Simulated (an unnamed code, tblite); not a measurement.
# The cluster ReSe2+: spin states and exact exchange

Aim: set other spin states of the cluster ReSe2+ against its singlet, on many levels of theory.

Program: unnamed code, Gaussian basis. Level of theory: as each input shows. These are calculated values, not measurements.

Plan: triplet, relaxed (GFN1-xTB, GFN2-xTB, PBE0-D4/def2-TZVP, PBE-D4/def2-TZVP, r2SCAN-D4/def2-TZVP, LC-ωPBE/def2-TZVP, ωB97X-V/def2-TZVP, LDA/def2-TZVP, revPBE-D4/def2-TZVP, CAM-B3LYP-D4/def2-TZVP, RPA/def2-TZVP); quintet, relaxed (GFN1-xTB, GFN2-xTB, PBE0-D4/def2-TZVP, PBE-D4/def2-TZVP, r2SCAN-D4/def2-TZVP, LC-ωPBE/def2-TZVP, ωB97X-V/def2-TZVP, LDA/def2-TZVP, revPBE-D4/def2-TZVP, CAM-B3LYP-D4/def2-TZVP, RPA/def2-TZVP); broken-symmetry singlet, at the geometry of the singlet (PBE0-D4/def2-TZVP, PBE-D4/def2-TZVP, r2SCAN-D4/def2-TZVP); the singlet's energies come from earlier runs.

### Step 1. The structure

The geometry is that of the singlet, from an earlier relaxation (r2SCAN-D4/def2-TZVP). At that level it is the lowest of the isomers that a small search found.

3 atoms, charge 1, spin multiplicity 1.

Atoms are counted from 1 here; the program's logs count them from 0.

Bond lengths: Re1–Se2 2.174 Å, Re1–Se3 2.174 Å. Angles: Se2–Re1–Se3 105.7°.

Re takes a core potential in the def2 sets. No spin-orbit coupling is included. The ion is computed in the gas phase, without counter-ions or solvent.

### Step 2. Relaxing the triplet

File in.yaml:

```yaml
crystal:
  periodic: [false, false, false]
  atoms:
    - {symbol: Re, position_ang: [-0.442908, -0.754926, -0.004625]}
    - {symbol: Se, position_ang: [-1.271463, 1.252820, 0.088116]}
    - {symbol: Se, position_ang: [1.714371, -0.497894, -0.083491]}
basis:
  gaussian: {orbitals: def2-TZVP}
total_charge: 1
magnetization: {spin_polarized: true, initial_magnetization: 2}
hamiltonian: {xc: r2scan, dispersion: d4}
scf: {lower_state_search: "off"}
output: {orbitals: {seedname: orbitals}}
relax: {f_tol: 0.02, max_steps: 100}
```

The run is started by

```console
$ dft run in.yaml --threads 4 --pin off --events-out ev --progress --plain --max-ram 3916MiB
```

What it wrote (excerpt; [...] marks lines left out):

```text
Functional definition: r2SCAN
  name "r2SCAN"
  cite "Furness, Kaplan, Ning, Perdew & Sun, J. Phys. Chem. Lett. 11, 8208 (2020) doi:10.1021/acs.jpclett.0c02405"
  cite "Furness, Kaplan, Ning, Perdew & Sun, J. Phys. Chem. Lett. 11, 9248 (2020) doi:10.1021/acs.jpclett.0c03077"
  parent r2scan
[...]
1116 factors; their error is unknown
[...]
mean field -132823.08500007 eV, -4881.1583430321 hartree, gradient 2.0e-6 eV, S^2 2.073966; 0 other end points of the search recorded, 0 dependent functions left out
[...]
reference -132823.08501251 eV, -4881.1583434893 hartree; 42, 40 occupied and 94, 96 virtual orbitals, 1116 factors
[...]
relax step   5: F+E_penalty+E_count = -132823.17363230 eV  Δ(F+E_penalty+E_count) = -4.561e-5 eV  max|allowed force component| = 1.414e-3 eV/Å  Δτ_max = 0.0021 Å  (31 SCF iters, accepted)
Total energy: -132823.17364476 eV, -4881.1616006643 hartree
Atom 0 at    -0.417887    -0.712279    -0.004364 Å, force     0.000830     0.001414     0.000009 eV/Å
Atom 1 at    -1.362003     1.277249     0.092470 Å, force     0.000342    -0.001151    -0.000048 eV/Å
Atom 2 at     1.779890    -0.564969    -0.088106 Å, force    -0.001172    -0.000263     0.000039 eV/Å
Dipole moment:    -0.172428    -0.293899    -0.001801 e Å
Checks for a lower state left out: stability, starts, cluster_reference, orbital_swaps, neighbouring_geometries, increment
```

It took 19 s on 4 threads of Arm Neoverse V2, shared host.

Relaxation path:

| step | energy from step 1 (eV) | largest force component (eV/Å) |
| --- | --- | --- |
| 1 | 0.0000 | 0.9383 |
| 2 | -0.0053 | 0.6800 |
| 3 | -0.0653 | 0.1599 |
| 4 | -0.0669 | 0.0311 |
| 5 | -0.0669 | 0.0014 |

Distances of close pairs at the start and the end, largest changes first:

| bond | before (Å) | after (Å) | change (Å) |
| --- | --- | --- | --- |
| Re1–Se2 | 2.174 | 2.204 | +0.030 |
| Re1–Se3 | 2.174 | 2.204 | +0.030 |

### Step 3. Triplet, first pass, PBE0-D4/def2-SVP

start.molden holds the orbitals of an earlier run on this state, given as this run's starting guess.

File in.yaml:

```yaml
crystal:
  periodic: [false, false, false]
  atoms:
    - {symbol: Re, position_ang: [-0.417887, -0.712279, -0.004364]}
    - {symbol: Se, position_ang: [-1.362003, 1.277249, 0.092470]}
    - {symbol: Se, position_ang: [1.779890, -0.564969, -0.088106]}
basis:
  gaussian: {orbitals: def2-SVP, initial_orbitals: start.molden}
total_charge: 1
magnetization: {spin_polarized: true, initial_magnetization: 2}
hamiltonian: {xc: pbe0, dispersion: d4}
output: {orbitals: {seedname: orbitals}}
```

The command is unchanged.

What it wrote (excerpt; [...] marks lines left out):

```text
Functional definition: PBE0
  name "PBE0"
  cite "Adamo & Barone, J. Chem. Phys. 110, 6158 (1999) doi:10.1063/1.478522"
  cite "Perdew, Burke & Ernzerhof, Phys. Rev. Lett. 77, 3865 (1996) doi:10.1103/PhysRevLett.77.3865"
  parent pbe
[...]
931 factors; integrals over basis functions are off by at most 5.9e-4 eV
[...]
mean field -132790.08751615 eV, -4879.9457078645 hartree, gradient 1.3e-5 eV, S^2 2.101083; 5 other end points of the search recorded, 0 dependent functions left out
reference -132790.08754352 eV, -4879.9457088702 hartree; 42, 40 occupied and 54, 56 virtual orbitals, 931 factors
Total energy: -132790.19102337 eV, -4879.9495116847 hartree
```

Run time: 9.5 s. Hardware: 4 threads of Arm Neoverse V2, shared host.

Report: HOMO -12.19 eV, LUMO -9.89 eV (over both spins); ⟨S²⟩ 2.101 (pure: 2.00).

### Step 4. Triplet, GFN1-xTB

Tight binding, by tblite at 300 K electronic temperature and without a spin-polarisation term:

```python
tblite.interface.Calculator('GFN1-xTB', numbers, positions, charge=1, uhf=2).singlepoint()
```

Energy -230.7230 eV.

### Step 5. Triplet, GFN2-xTB

Tight binding, by tblite at 300 K electronic temperature and without a spin-polarisation term:

```python
tblite.interface.Calculator('GFN2-xTB', numbers, positions, charge=1, uhf=2).singlepoint()
```

Energy -249.7526 eV.

### Step 6. Triplet, PBE0-D4/def2-TZVP

in.yaml, as its differences from that of step 3:

```diff
@@ -7,3 +7,3 @@
 basis:
-  gaussian: {orbitals: def2-SVP, initial_orbitals: start.molden}
+  gaussian: {orbitals: def2-TZVP, initial_orbitals: start.molden}
 total_charge: 1
@@ -11,2 +11,3 @@
 hamiltonian: {xc: pbe0, dispersion: d4}
+scf: {omitted_lower_state_checks: [starts]}
 output: {orbitals: {seedname: orbitals}}
```

The command is unchanged.

What it wrote (excerpt; [...] marks lines left out):

```text
Functional definition: PBE0
  name "PBE0"
  cite "Adamo & Barone, J. Chem. Phys. 110, 6158 (1999) doi:10.1063/1.478522"
  cite "Perdew, Burke & Ernzerhof, Phys. Rev. Lett. 77, 3865 (1996) doi:10.1103/PhysRevLett.77.3865"
  parent pbe
[...]
1027 factors; integrals over basis functions are off by at most 5.2e-4 eV
[...]
mean field -132806.55885777 eV, -4880.5510185043 hartree, gradient 5.9e-6 eV, S^2 2.119861; 0 other end points of the search recorded, 0 dependent functions left out
reference -132806.55888317 eV, -4880.5510194379 hartree; 42, 40 occupied and 94, 96 virtual orbitals, 1027 factors
Total energy: -132806.66236303 eV, -4880.5548222523 hartree
Checks for a lower state left out: starts
```

Run time: 4.9 s. Hardware: 4 threads of Arm Neoverse V2, shared host.

From the report: HOMO -12.17 eV, LUMO -9.84 eV (over both spins); ⟨S²⟩ 2.120 (pure: 2.00).

### Step 7. Triplet, PBE-D4/def2-TZVP

in.yaml, as its differences from that of step 6:

```diff
@@ -10,3 +10,3 @@
 magnetization: {spin_polarized: true, initial_magnetization: 2}
-hamiltonian: {xc: pbe0, dispersion: d4}
+hamiltonian: {xc: pbe, dispersion: d4}
 scf: {omitted_lower_state_checks: [starts]}
```

The command is unchanged.

What it wrote (excerpt; [...] marks lines left out):

```text
Functional definition: PBE
  name "PBE"
  cite "Perdew, Burke & Ernzerhof, Phys. Rev. Lett. 77, 3865 (1996) doi:10.1103/PhysRevLett.77.3865"
  parent pbe
[...]
1116 factors; their error is unknown
[...]
mean field -132804.59271553 eV, -4880.4787641097 hartree, gradient 2.3e-5 eV, S^2 2.046430; 0 other end points of the search recorded, 0 dependent functions left out
reference -132804.59274986 eV, -4880.4787653714 hartree; 42, 40 occupied and 94, 96 virtual orbitals, 1116 factors
Total energy: -132804.71340235 eV, -4880.4831992683 hartree
Checks for a lower state left out: starts
```

Run time: 2.4 s. Hardware: 4 threads of Arm Neoverse V2, shared host.

From the report: HOMO -11.10 eV, LUMO -10.40 eV (over both spins); ⟨S²⟩ 2.046 (pure: 2.00).

### Step 8. Triplet, r2SCAN-D4/def2-TZVP

in.yaml, as its differences from that of step 7:

```diff
@@ -10,3 +10,3 @@
 magnetization: {spin_polarized: true, initial_magnetization: 2}
-hamiltonian: {xc: pbe, dispersion: d4}
+hamiltonian: {xc: r2scan, dispersion: d4}
 scf: {omitted_lower_state_checks: [starts]}
```

The command is unchanged.

What it wrote (excerpt; [...] marks lines left out):

```text
Functional definition: r2SCAN
  name "r2SCAN"
  cite "Furness, Kaplan, Ning, Perdew & Sun, J. Phys. Chem. Lett. 11, 8208 (2020) doi:10.1021/acs.jpclett.0c02405"
  cite "Furness, Kaplan, Ning, Perdew & Sun, J. Phys. Chem. Lett. 11, 9248 (2020) doi:10.1021/acs.jpclett.0c03077"
  parent r2scan
[...]
1116 factors; their error is unknown
[...]
mean field -132823.15208358 eV, -4881.1608083054 hartree, gradient 2.5e-5 eV, S^2 2.106335; 0 other end points of the search recorded, 0 dependent functions left out
reference -132823.15209604 eV, -4881.1608087635 hartree; 42, 40 occupied and 94, 96 virtual orbitals, 1116 factors
Total energy: -132823.17364476 eV, -4881.1616006644 hartree
Checks for a lower state left out: starts
```

Wall time 6.5 s (4 threads of Arm Neoverse V2, shared host).

Report: HOMO -11.47 eV, LUMO -10.51 eV (over both spins); ⟨S²⟩ 2.106 (pure: 2.00).

### Step 9. Triplet, LC-ωPBE/def2-TZVP

in.yaml, as its differences from that of step 8:

```diff
@@ -10,3 +10,3 @@
 magnetization: {spin_polarized: true, initial_magnetization: 2}
-hamiltonian: {xc: r2scan, dispersion: d4}
+hamiltonian: {xc: {name: LC-wPBE}}
 scf: {omitted_lower_state_checks: [starts]}
```

Launched as before.

What it wrote (excerpt; [...] marks lines left out):

```text
Functional definition: LC-wPBE
  name "LC-wPBE"
  cite "Vydrov & Scuseria, J. Chem. Phys. 125, 234109 (2006) doi:10.1063/1.2409292"
  cite "Heyd & Scuseria, J. Chem. Phys. 120, 7274 (2004) doi:10.1063/1.1668634"
  cite "Ernzerhof & Perdew, J. Chem. Phys. 109, 3313 (1998) doi:10.1063/1.476928"
  cite "Perdew, Burke & Ernzerhof, Phys. Rev. Lett. 77, 3865 (1996) doi:10.1103/PhysRevLett.77.3865"
  parent pbe
[...]
1116 factors; their error is unknown
262 factors; integrals over basis functions are off by at most 7.3e-5 eV
[...]
mean field -132803.46419522 eV, -4880.4372917531 hartree, gradient 7.1e-6 eV, S^2 2.585120; 2 other end points of the search recorded, 0 dependent functions left out
reference -132803.46419522 eV, -4880.4372917533 hartree; 42, 40 occupied and 94, 96 virtual orbitals, 1116 factors
Total energy: -132803.46419522 eV, -4880.4372917533 hartree
Checks for a lower state left out: starts
```

It took 19 s on 4 threads of Arm Neoverse V2, shared host.

Report: HOMO -14.44 eV, LUMO -7.85 eV (over both spins); ⟨S²⟩ 2.585 (pure: 2.00); the next solution that the search met lies 0.028 eV higher. Doubts: spin contamination.

### Step 10. Triplet, ωB97X-V/def2-TZVP

in.yaml, as its differences from that of step 9:

```diff
@@ -10,3 +10,3 @@
 magnetization: {spin_polarized: true, initial_magnetization: 2}
-hamiltonian: {xc: {name: LC-wPBE}}
+hamiltonian: {xc: {name: wB97X-V}}
 scf: {omitted_lower_state_checks: [starts]}
```

Launched as before.

What it wrote (excerpt; [...] marks lines left out):

```text
Functional definition: wB97X-V
  name "wB97X-V"
  cite "Mardirossian & Head-Gordon, Phys. Chem. Chem. Phys. 16, 9904 (2014) doi:10.1039/C3CP54374A"
  cite "Becke, J. Chem. Phys. 107, 8554 (1997) doi:10.1063/1.475007"
  cite "Vydrov & Van Voorhis, J. Chem. Phys. 133, 244103 (2010) doi:10.1063/1.3521275"
[...]
      + integral(e_c_pw_opposite_spin*poly(b97_u_opposite, cos0, cos1)) + vv10(b, c)
[...]
1027 factors; integrals over basis functions are off by at most 5.2e-4 eV
193 factors; integrals over basis functions are off by at most 1.4e-5 eV
[...]
mean field -132808.19010375 eV, -4880.6109656882 hartree, gradient 3.9e-6 eV, S^2 2.075483; 0 other end points of the search recorded, 0 dependent functions left out
reference -132808.19010278 eV, -4880.6109656526 hartree; 42, 40 occupied and 94, 96 virtual orbitals, 1027 factors
Total energy: -132808.19010278 eV, -4880.6109656526 hartree
Checks for a lower state left out: starts
```

It took 19 s on 4 threads of Arm Neoverse V2, shared host; peak memory 0.69 GiB.

HOMO -14.19 eV, LUMO -7.85 eV (over both spins); ⟨S²⟩ 2.075 (pure: 2.00).

### Step 11. Triplet, LDA/def2-TZVP

in.yaml, as its differences from that of step 10:

```diff
@@ -10,3 +10,3 @@
 magnetization: {spin_polarized: true, initial_magnetization: 2}
-hamiltonian: {xc: {name: wB97X-V}}
+hamiltonian: {xc: lda}
 scf: {omitted_lower_state_checks: [starts]}
```

Same command.

What it wrote (excerpt; [...] marks lines left out):

```text
Functional definition: SPW92
  name "SPW92"
  cite "Dirac, Proc. Camb. Phil. Soc. 26, 376 (1930) doi:10.1017/S0305004100016108"
  cite "Slater, Phys. Rev. 81, 385 (1951) doi:10.1103/PhysRev.81.385"
  cite "Perdew & Wang, Phys. Rev. B 45, 13244 (1992) doi:10.1103/PhysRevB.45.13244"
[...]
1116 factors; their error is unknown
[...]
mean field -132633.45342297 eV, -4874.1895111106 hartree, gradient 1.1e-5 eV, S^2 2.033282; 0 other end points of the search recorded, 0 dependent functions left out
reference -132633.45345413 eV, -4874.1895122555 hartree; 42, 40 occupied and 94, 96 virtual orbitals, 1116 factors
Total energy: -132633.45345413 eV, -4874.1895122555 hartree
Checks for a lower state left out: starts
```

Run time: 1.2 s. Hardware: 4 threads of Arm Neoverse V2, shared host.

Report: HOMO -11.20 eV, LUMO -10.61 eV (over both spins); ⟨S²⟩ 2.033 (pure: 2.00).

### Step 12. Triplet, revPBE-D4/def2-TZVP

in.yaml, as its differences from that of step 11:

```diff
@@ -10,3 +10,3 @@
 magnetization: {spin_polarized: true, initial_magnetization: 2}
-hamiltonian: {xc: lda}
+hamiltonian: {xc: {name: revPBE}, dispersion: d4}
 scf: {omitted_lower_state_checks: [starts]}
```

Same command.

What it wrote (excerpt; [...] marks lines left out):

```text
Functional definition: revPBE
  name "revPBE"
  cite "Zhang & Yang, Phys. Rev. Lett. 80, 890 (1998) doi:10.1103/PhysRevLett.80.890"
  cite "Perdew, Burke & Ernzerhof, Phys. Rev. Lett. 77, 3865 (1996) doi:10.1103/PhysRevLett.77.3865"
[...]
1116 factors; their error is unknown
[...]
mean field -132814.33895333 eV, -4880.8369317427 hartree, gradient 2.4e-5 eV, S^2 2.050899; 0 other end points of the search recorded, 0 dependent functions left out
reference -132814.33899600 eV, -4880.8369333106 hartree; 42, 40 occupied and 94, 96 virtual orbitals, 1116 factors
Total energy: -132814.55745246 eV, -4880.8449614376 hartree
Checks for a lower state left out: starts
```

Wall time 2.4 s (4 threads of Arm Neoverse V2, shared host).

Report: HOMO -11.05 eV, LUMO -10.32 eV (over both spins); ⟨S²⟩ 2.051 (pure: 2.00).

### Step 13. Triplet, CAM-B3LYP-D4/def2-TZVP

in.yaml, as its differences from that of step 12:

```diff
@@ -10,3 +10,3 @@
 magnetization: {spin_polarized: true, initial_magnetization: 2}
-hamiltonian: {xc: {name: revPBE}, dispersion: d4}
+hamiltonian: {xc: {name: CAM-B3LYP}, dispersion: d4}
 scf: {omitted_lower_state_checks: [starts]}
```

Same command.

What it wrote (excerpt; [...] marks lines left out):

```text
Functional definition: CAM-B3LYP
  name "CAM-B3LYP"
  cite "Yanai, Tew & Handy, Chem. Phys. Lett. 393, 51 (2004) doi:10.1016/j.cplett.2004.06.011"
  cite "Iikura, Tsuneda, Yanai & Hirao, J. Chem. Phys. 115, 3540 (2001) doi:10.1063/1.1383587"
  cite "Becke, Phys. Rev. A 38, 3098 (1988) doi:10.1103/PhysRevA.38.3098"
  cite "Lee, Yang & Parr, Phys. Rev. B 37, 785 (1988) doi:10.1103/PhysRevB.37.785"
[...]
1027 factors; integrals over basis functions are off by at most 5.2e-4 eV
210 factors; integrals over basis functions are off by at most 2.7e-5 eV
[...]
mean field -132826.89711428 eV, -4881.2984356452 hartree, gradient 1.2e-5 eV, S^2 2.098670; 0 other end points of the search recorded, 0 dependent functions left out
reference -132826.89721807 eV, -4881.2984394595 hartree; 42, 40 occupied and 94, 96 virtual orbitals, 1027 factors
Total energy: -132827.00916187 eV, -4881.3025533182 hartree
Checks for a lower state left out: starts
```

It took 7.5 s on 4 threads of Arm Neoverse V2, shared host.

HOMO -13.31 eV, LUMO -8.86 eV (over both spins); ⟨S²⟩ 2.099 (pure: 2.00).

[end of part 1 of 3]
